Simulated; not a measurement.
Data sheet: CaCl2 (DFT)

CaCl₂:
```
CELL_PARAMETERS angstrom
      6.25089     0.00000     0.00000
      0.00000     6.48751     0.00000
      0.00000     0.00000     4.15601
ATOMIC_POSITIONS crystal
  Ca 0.50000 0.50000 0.50000
  Ca 0.00000 0.00000 0.00000
  Cl 0.77271 0.16785 0.50000
  Cl 0.22729 0.83215 0.50000
  Cl 0.27271 0.33215 0.00000
  Cl 0.72729 0.66785 0.00000
```

Space group Pnnm (No. 58); conventional cell a = 6.2509 Å, b = 6.4875 Å, c = 4.1560 Å, α = 90.00°, β = 90.00°, γ = 90.00°.

Method: the unnamed program at the r²SCAN level (PAW). Structure relaxed to zero pressure with the same functional. Other levels are named where they apply.

### Cell and energy

```json
{
 "volume_per_atom": "28.09 Å³",
 "density": "2.19 g/cm³",
 "Formation energy from the elements (no fitted shifts)": "-2.67 eV/atom"
}
```

### Electronic structure

```json
{
  "band_gap": "6.02 eV (direct)",
  "valence_band_maximum": "at Γ",
  "conduction_band_minimum": "at Γ",
  "electron_effective_mass": "0.63, 1.2, 1.2 mₑ (principal values)",
  "hole_effective_mass": "1.7 along y, 2.8 along z (mₑ)",
  "HSE06 gap on the r²SCAN cell": "7.03 eV"
}
```

### Mechanics

```json
{
  "Bulk modulus (Birch–Murnaghan fit)": "277 kbar",
  "Pressure derivative B′": "3.3"
}
```

### Charges

```json
{
  "bader_charges": "Ca +1.62, Cl -0.81 e"
}
```

Measured values beside these (the calculation is for a static lattice, so differences also hold thermal and zero-point effects unless the basis says static lattice):

| quantity | measured | r²SCAN | basis and source |
|---|---|---|---|
| gap (eV) | 6.90 | 6.02; HSE06 7.03 | temperature not stated; as given in Andrés Aguado, Andrés Ayuela, José M. López et al., Journal of the Physical Society of Japan (1999), arXiv:cond-mat/9901145 |

The workflow started from a Materials Project entry (that database holds measured and hypothetical structures alike); the Crystallography Open Database files this formula in space group No. 58, but the cells were not matched. Its standing as an ambient phase is unchecked. The r²SCAN relaxation kept the symmetry of its start; its stability against distortions is not shown here. The references are the lowest solids computed at this level, not always the standard phases (solids in place of the gases).

Potentials: the later of the program's two PAW sets.
